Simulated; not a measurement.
# Al2HCl (triplet): trial inputs and their diagnosis at a displaced geometry (v1)

3 inputs are run for Al2HCl (triplet) as typed; the log has to tell whether the result can be used and what must change.

Method: the settings change from run to run; program: unnamed code, Gaussian basis.

14 further runs of the same task are left out: 3 that didn't finish, 11 set aside as unsound or not needed.

## (1) The system

The geometry is a PBE0/def2-TZVP stationary point (not a proven minimum) with its atoms shifted at random (size 0.040 Å).

4 atoms, charge 0, spin multiplicity 3.

Atoms are counted from 1 here; the program's logs count them from 0.

Bond lengths: Al1–Al2 2.542 Å, Al2–Cl3 2.114 Å, Al2–H4 1.581 Å. Angles: Al1–Al2–Cl3 117.7°, Al1–Al2–H4 123.6°, Cl3–Al2–H4 118.7°.

## (2) Input 1

Input file in.yaml:

```yaml
crystal:
  periodic: [false, false, false]
  atoms:
    - {symbol: Al, position_ang: [-0.017610, -0.406703, 2.257984]}
    - {symbol: Al, position_ang: [-0.018443, 0.805280, 0.023182]}
    - {symbol: Cl, position_ang: [0.029521, -0.370978, -1.732689]}
    - {symbol: H, position_ang: [-0.073256, 2.379149, -0.119407]}
basis:
  gaussian: {orbitals: cc-pVDZ}
magnetization: {spin_polarized: false, initial_magnetization: 2}
hamiltonian: {xc: {name: PBE}}
correlation: {method: ccsd_t, frozen_orbitals: {Al: 20}}
```

The run is started by

```bash
$ dft run in.yaml --threads 1 --pin off --events-out ev --progress --plain --max-ram 2393MiB
```

Log:

```text
Functional definition: PBE
  name "PBE"
  cite "Perdew, Burke & Ernzerhof, Phys. Rev. Lett. 77, 3865 (1996) doi:10.1103/PhysRevLett.77.3865"
  parent pbe
  parameter kappa = 0.804
  parameter beta = 0.06672455060314922
  exchange = pbe_x(kappa = kappa, mu = beta*pi^2/3)
  correlation = pbe_c(beta = beta)
Error: "frozen_orbitals" has no count for Cl
```

It took 0.06 s on 1 thread of Arm Neoverse N1, shared host.

Diagnosis: The run was refused. The frozen-orbital counts are incomplete or too large. To mend it, leave frozen_orbitals out, or give each element a count that its core has.

## (3) Input 2

Input file in.yaml:

```yaml
crystal:
  periodic: [false, false, false]
  atoms:
    - {symbol: Al, position_ang: [-0.017610, -0.406703, 2.257984]}
    - {symbol: Al, position_ang: [-0.018443, 0.805280, 0.023182]}
    - {symbol: Cl, position_ang: [0.029521, -0.370978, -1.732689]}
    - {symbol: H, position_ang: [-0.073256, 2.379149, -0.119407]}
basis:
  gaussian: {orbitals: def2-mTZVP}
magnetization: {spin_polarized: false, initial_magnetization: 2}
correlation: {method: fic_mrcisd_q, electrons: outside_noble_gas, active_space: {window: {electrons: 4, orbitals: 4}, places: [1, 2]}}
```

Same command.

Log:

```text
Error: invalid value for `correlation.active_space`: name one of window, places and ras
```

It took 0.03 s on 1 thread of Arm Neoverse N1, shared host.

What is wrong: The run was refused. The active space is defined twice. Fix: keep one definition.

## (4) Input 3

Input file in.yaml:

```yaml
crystal:
  periodic: [false, false, false]
  atoms:
    - {symbol: Al, position_ang: [-0.017610, -0.406703, 2.257984]}
    - {symbol: Al, position_ang: [-0.018443, 0.805280, 0.023182]}
    - {symbol: Cl, position_ang: [0.029521, -0.370978, -1.732689]}
    - {symbol: H, position_ang: [-0.073256, 2.379149, -0.119407]}
basis:
  gaussian: {orbitals: cc-pVDZ}
magnetization: {spin_polarized: false, initial_magnetization: 2}
correlation: {method: fic_mrcisd_q, electrons: outside_noble_gas, active_space: {window: {electrons: 4, orbitals: 4}, states: [{multiplicity: 3, weights: [1, 1]}], root: 2}}
```

The command is unchanged.

Log:

```text
Error: the active space averages no state 2, counted from zero
```

Run time: 0.03 s. Hardware: 1 thread of Arm Neoverse N1, shared host.

**Diagnosis.** The run was refused. The root asked for lies beyond the states averaged. Fix: average more states or name a lower root.

## (5) How the runs ended

```
input                     level    ended                                                  cause    time
    1           CCSD(T)/cc-pVDZ  refused  the frozen-orbital counts are incomplete or too large  0.06 s
    2  MRCISD+Q(4,4)/def2-mTZVP  refused                      the active space is defined twice  0.03 s
    3     MRCISD+Q(4,4)/cc-pVDZ  refused     the root asked for lies beyond the states averaged  0.03 s
```

3 refused.
